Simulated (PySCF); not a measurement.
**PBE/STO-3G run of NOF (nitrosyl fluoride)**

What is the vertical ionisation energy of NOF (nitrosyl fluoride) at PBE/STO-3G? 

Program for the calculation: PySCF 2.14.0.

23 further runs of the same task are left out: 8 that didn't finish, 15 set aside as unsound or not needed.

## 1. Starting point

NOF has 3 atoms, charge 0, and is taken as a singlet. As SMILES, `O=NF`. The shape is that of a GFN2-xTB optimisation.

Bond lengths: O1–N2 1.139 Å, N2–F3 1.492 Å. Angles: O1–N2–F3 111.3°.

## 2. A single-point energy at PBE/STO-3G

job.py reads:

```python
from pyscf import gto, dft

mol = gto.M(
    atom=[
    ('O', (0.881240, 0.243070, 0.511850)),
    ('N', (0.147270, -0.481640, 0.029090)),
    ('F', (-1.028520, 0.238580, -0.540950)),
],
    basis='sto-3g',
    verbose=4,
    max_memory=1860,
    charge=0,
)

myscf = dft.RKS(mol, xc='pbe')
myscf.conv_tol = 1e-10
myscf.grids.level = 5
myscf.kernel()
if not myscf.converged:
    myscf = myscf.newton().run(myscf.mo_coeff, myscf.mo_occ)

etot = myscf.e_tot
print('Final energy', etot)
```

Run with:

```console
$ OMP_NUM_THREADS=1 python job.py
```

Standard output:

```text
PySCF version 2.14.0

[INPUT] num. atoms = 3
[INPUT] num. electrons = 24
[INPUT] charge = 0
[INPUT] spin (= nelec alpha-beta = 2S) = 0
[INPUT] symmetry False subgroup None
[INPUT] Mole.unit = angstrom
[INPUT] Symbol           X                Y                Z      unit          X                Y                Z       unit  Magmom
[INPUT]  1 O      0.881240000000   0.243070000000   0.511850000000 AA    1.665302250012   0.459335729098   0.967256316859 Bohr   0.0
[INPUT]  2 N      0.147270000000  -0.481640000000   0.029090000000 AA    0.278299966365  -0.910167690636   0.054972132964 Bohr   0.0
[INPUT]  3 F     -1.028520000000   0.238580000000  -0.540950000000 AA   -1.943621113638   0.450850858799  -1.022247347083 Bohr   0.0

nuclear repulsion = 65.8367320556134
number of shells = 9
number of NR pGTOs = 45
number of NR cGTOs = 15
basis = sto-3g
ecp = {}

******** <class 'pyscf.dft.rks.RKS'> ********
method = RKS
initial guess = minao
damping factor = 0
level_shift factor = 0
DIIS = <class 'pyscf.scf.diis.CDIIS'>
diis_start_cycle = 1
diis_space = 8
diis_damp = 0
SCF conv_tol = 1e-10
SCF conv_tol_grad = None
SCF max_cycles = 50
direct_scf = True
direct_scf_tol = 1e-13
XC library pyscf.dft.libxc version 7.0.0
    S. Lehtola, C. Steigemann, M. J.T. Oliveira, and M. A.L. Marques.,  SoftwareX 7, 1–5 (2018)
XC functionals = pbe
    J. P. Perdew, K. Burke, and M. Ernzerhof.,  Phys. Rev. Lett. 77, 3865 (1996)
    J. P. Perdew, K. Burke, and M. Ernzerhof.,  Phys. Rev. Lett. 78, 1396 (1997)
    J. P. Perdew, K. Burke, and M. Ernzerhof.,  Phys. Rev. Lett. 77, 3865 (1996)
    J. P. Perdew, K. Burke, and M. Ernzerhof.,  Phys. Rev. Lett. 78, 1396 (1997)
radial grids:
    Treutler-Ahlrichs [JCP 102, 346 (1995); DOI:10.1063/1.469408] (M4) radial grids

becke partition: Becke, JCP 88, 2547 (1988); DOI:10.1063/1.454033
pruning grids: <function nwchem_prune>
grids dens level: 5
symmetrized grids: False
atomic radii adjust function: <function treutler_atomic_radii_adjust>
small_rho_cutoff = 0
Set gradient conv threshold to 1e-05
Initial guess from minao.
tot grids = 128976
init E= -226.731972158661
  HOMO = -0.253296927608297  LUMO = -0.0727652173009514  gap/eV = 4.91252
cycle= 1 E= -226.146863469468  delta_E= 0.585  |g|= 0.638  |ddm|= 2.65
  HOMO = 0.0334442259595682  LUMO = 0.0429507084888383  gap/eV = 0.25868
cycle= 2 E= -223.478211615119  delta_E= 2.67  |g|= 2.41  |ddm|= 3.53
  HOMO = -0.116566985720898  LUMO = 0.0357667589865349  gap/eV = 4.14521
cycle= 3 E= -225.521777121902  delta_E= -2.04  |g|= 1.71  |ddm|= 3.76
  HOMO = -0.121535581040633  LUMO = -0.00856959569648463  gap/eV = 3.07396
cycle= 4 E= -226.280541466255  delta_E= -0.759  |g|= 0.159  |ddm|= 1.54
  HOMO = -0.124835963806313  LUMO = -0.0166086869810333  gap/eV = 2.94501
cycle= 5 E= -226.287317255261  delta_E= -0.00678  |g|= 0.0709  |ddm|= 0.132
  HOMO = -0.124012327429626  LUMO = -0.0188644385778971  gap/eV = 2.86122
cycle= 6 E= -226.288779744656  delta_E= -0.00146  |g|= 0.0325  |ddm|= 0.0573
  HOMO = -0.123607566722231  LUMO = -0.0198994132076915  gap/eV = 2.82204
cycle= 7 E= -226.289086601673  delta_E= -0.000307  |g|= 0.0144  |ddm|= 0.0267
  HOMO = -0.12302845569767  LUMO = -0.020334877362553  gap/eV = 2.79443
cycle= 8 E= -226.289160899754  delta_E= -7.43e-05  |g|= 0.000485  |ddm|= 0.02
  HOMO = -0.123042313944329  LUMO = -0.0203192342789313  gap/eV = 2.79524
cycle= 9 E= -226.289160978014  delta_E= -7.83e-08  |g|= 4.41e-05  |ddm|= 0.000617
  HOMO = -0.123045960008885  LUMO = -0.0203198277700539  gap/eV = 2.79532
cycle= 10 E= -226.289160978728  delta_E= -7.14e-10  |g|= 6.83e-06  |ddm|= 7.35e-05
  HOMO = -0.123045692673942  LUMO = -0.0203200023564942  gap/eV = 2.79531
cycle= 11 E= -226.289160978745  delta_E= -1.65e-11  |g|= 3.93e-07  |ddm|= 8.8e-06
  HOMO = -0.123045604980708  LUMO = -0.0203200641839729  gap/eV = 2.79530
Extra cycle  E= -226.289160978743  delta_E= 1.48e-12  |g|= 2.08e-06  |ddm|= 3.19e-06
converged SCF energy = -226.289160978743
Final energy -226.28916097874307
```

Wall time 1.1 s (1 thread of AMD EPYC 9R45 (Zen 5), shared host); peak memory 0.18 GiB.

## 3. The doublet cation

job.py reads:

```python
from pyscf import gto, dft

mol = gto.Mole()
mol.atom = '''
O      1.665302     0.459336     0.967256
N      0.278300    -0.910168     0.054972
F     -1.943621     0.450851    -1.022247
'''
mol.basis = 'sto-3g'
mol.unit = 'bohr'
mol.spin = 1
mol.max_memory = 1860
mol.verbose = 3
mol.charge = 1
mol.build()

myscf = dft.UKS(mol)
myscf.xc = 'pbe'
myscf.grids.level = 5
myscf.conv_tol = 1e-10
myscf.kernel()
if not myscf.converged:
    myscf = myscf.newton().run(myscf.mo_coeff, myscf.mo_occ)

e_tot = myscf.e_tot
print('E(%s) = %.9f' % ('PBE', e_tot))
```

Run with:

```console
$ OMP_NUM_THREADS=1 python job.py
```

Standard output:

```text
converged SCF energy = -225.93398713875  <S^2> = 0.75462888  2S+1 = 2.0046235
E(PBE) = -225.933987139
```

Wall time 1.7 s (1 thread of AMD EPYC 9R45 (Zen 5), shared host); peak memory 0.18 GiB.

## 4. Outcome

Level: PBE/STO-3G.

| quantity | value |
| --- | --- |
| singlet NOF: total energy | -226.28916 Eh |
| singlet NOF: dipole moment | 0.39 D |
| singlet NOF: HOMO energy | -3.35 eV |
| singlet NOF: LUMO energy | -0.55 eV |
| singlet NOF: HOMO–LUMO gap | 2.80 eV |
| doublet cation: total energy | -225.93399 Eh |
| doublet cation: HOMO energy (highest over α and β) | -16.97 eV |
| doublet cation: LUMO energy (lowest over α and β) | -15.88 eV |
| doublet cation: ⟨S²⟩ | 0.755 |
| vertical ionisation energy (to the doublet cation) | 9.665 eV |

**Reading.** Removing an electron at fixed nuclei costs 9.66 eV (223 kcal/mol). −ε(HOMO) before ionisation, 3.35 eV, is 6.32 eV below this ionisation energy. In a minimal basis such a difference can be off by several eV, whatever the method. Mulliken charges (singlet NOF) run from -0.04 on O1 to +0.07 on N2; they depend strongly on the basis.
